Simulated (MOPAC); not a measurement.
A run for MOPAC: PM7 on H2O (SMILES O).

```
PM7 1SCF PRECISE CHARGE=0 THREADS=1
H2O

O      0.25536175 1    -0.53033593 1     0.32901628 1
H     -0.44668994 1    -0.95934262 1    -0.17215458 1
H      0.69917444 1     0.06262352 1    -0.28711103 1
```

It printed:

```
*******************************************************************************
 **                                                                           **
 **                              MOPAC v23.2.5                                **
 **                                                                           **
 *******************************************************************************
 ** MOPAC's Digital Object Identifier: https://doi.org/10.5281/zenodo.6511958 **
 **                                                                           **
 ** Please cite the open-source release paper for use of this MOPAC version:  **
 ** J. E. Moussa and J. J. P. Stewart (2026)                                  **
 ** MOPAC: An open-source semiempirical molecular orbital program             **
 ** J. Open Source Softw., 11(119), 8025, https://doi.org/10.21105/joss.08025 **
 *******************************************************************************

                              PM7 CALCULATION RESULTS

 *******************************************************************************
 *  PM7        - The PM7 Hamiltonian to be used
 *
 *
 *
 *                 CHARGE ON SYSTEM = 0
 *
 *
 *
 *  PRECISE    - TIGHTER CRITERIA TO BE USED
 *  1SCF       - DO 1 SCF AND THEN STOP
 *  THREADS=1  - MULTI-THREADING NOT USED
 *  T=         - A TIME OF 172800.0 SECONDS REQUESTED
 *  DUMP=N     - RESTART FILE WRITTEN EVERY 7200.0 SECONDS REQUESTED
 *******************************************************************************
PM7 1SCF PRECISE CHARGE=0 THREADS=1
 H2O

   ATOM   CHEMICAL          X               Y               Z
  NUMBER   SYMBOL      (ANGSTROMS)     (ANGSTROMS)     (ANGSTROMS)

     1       O          0.25536175  *  -0.53033593  *   0.32901628  *
     2       H         -0.44668994  *  -0.95934262  *  -0.17215458  *
     3       H          0.69917444  *   0.06262352  *  -0.28711103  *



          CARTESIAN COORDINATES

    NO.       ATOM           X           Y           Z

     1         O          0.2554     -0.5303      0.3290
     2         H         -0.4467     -0.9593     -0.1722
     3         H          0.6992      0.0626     -0.2871

 General Reference for PM7:
 "Optimization of Parameters for Semiempirical Methods VI: More Modifications to the
 NDDO Approximations and Re-optimization of Parameters", J. J. P. Stewart, J. Mol. Mod., 1:32, 19 (2013)
 https://link.springer.com/article/10.1007/s00894-012-1667-x

           Empirical Formula: H2 O  =     3 atoms



      MOLECULAR POINT GROUP   :   C2v


      RHF CALCULATION, NO. OF DOUBLY OCCUPIED LEVELS = 4


 -------------------------------------------------------------------------------
 PM7 1SCF PRECISE CHARGE=0 THREADS=1
 H2O



     1SCF WAS SPECIFIED, SO BFGS WAS NOT USED
     SCF FIELD WAS ACHIEVED


                              PM7 CALCULATION
                                                       MOPAC v23.2.5 Linux




          FINAL HEAT OF FORMATION =        -57.74018 KCAL/MOL =    -241.58490 KJ/MOL


          COSMO AREA              =         42.50 SQUARE ANGSTROMS
          COSMO VOLUME            =         25.28 CUBIC ANGSTROMS

          IONIZATION POTENTIAL    =         12.076199 EV
          HOMO LUMO ENERGIES (EV) =        -12.076  3.977
          NO. OF FILLED LEVELS    =          4
          MOLECULAR WEIGHT        =         18.0152         POINT GROUP:  C2v

          MOLECULAR DIMENSIONS (Angstroms)

            Atom       Atom       Distance
            H     3    H     2     1.53969
            O     1    H     3     0.57921
            O     1    H     2     0.00000


          SCF CALCULATIONS        =          1





   ATOM   CHEMICAL          X               Y               Z
  NUMBER   SYMBOL      (ANGSTROMS)     (ANGSTROMS)     (ANGSTROMS)

     1       O          0.25536175  *  -0.53033593  *   0.32901628  *
     2       H         -0.44668994  *  -0.95934262  *  -0.17215458  *
     3       H          0.69917444  *   0.06262352  *  -0.28711103  *

                             CARTESIAN COORDINATES

   1    O        0.255361750    -0.530335930     0.329016280
   2    H       -0.446689940    -0.959342620    -0.172154580
   3    H        0.699174440     0.062623520    -0.287111030


           Empirical Formula: H2 O  =     3 atoms



      MOLECULAR POINT GROUP   :   C2v


                  EIGENVALUES
 -29.42187 -17.78792 -14.17280 -12.07620   3.97688   6.31095


              NET ATOMIC CHARGES AND DIPOLE CONTRIBUTIONS

  ATOM NO.   TYPE          CHARGE      No. of ELECS.   s-Pop       p-Pop
    1          O          -0.651950        6.6519     1.81773     4.83422
    2          H           0.325971        0.6740     0.67403
    3          H           0.325979        0.6740     0.67402
 DIPOLE           X         Y         Z       TOTAL
 POINT-CHG.    -0.404     0.257    -1.749     1.814
 HYBRID        -0.071     0.045    -0.308     0.319
 SUM           -0.476     0.302    -2.057     2.133


          ATOMIC ORBITAL ELECTRON POPULATIONS

     Atom    s        px        py        pz
    1  O   1.81773   1.61378   1.70283   1.51761
    2  H   0.67403
    3  H   0.67402

 **********************
 *                    *
 * JOB ENDED NORMALLY *
 *                    *
 **********************




 == MOPAC DONE ==
```

The run finished.

Cost: about 0.03 core-seconds (a rough figure).
